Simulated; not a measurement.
Task: Ag (fcc (Cu type), Fm-3m) is relaxed with PBE (plane waves, PAW). What lattice parameters of the conventional cell result?

Result: a = 4.148 Å.

Measured, for comparison: a (Å) 4.062 [static lattice; 0 K; as given in Daniel Mejia-Rodriguez, S. B. Trickey, Physical review. B. (2018), arXiv:1807.09216] against 4.148. The calculation is for a static lattice.

Symmetry was held in the PBE relaxation. The run is not spin-polarised.

Potentials: the later of the program's two PAW sets.
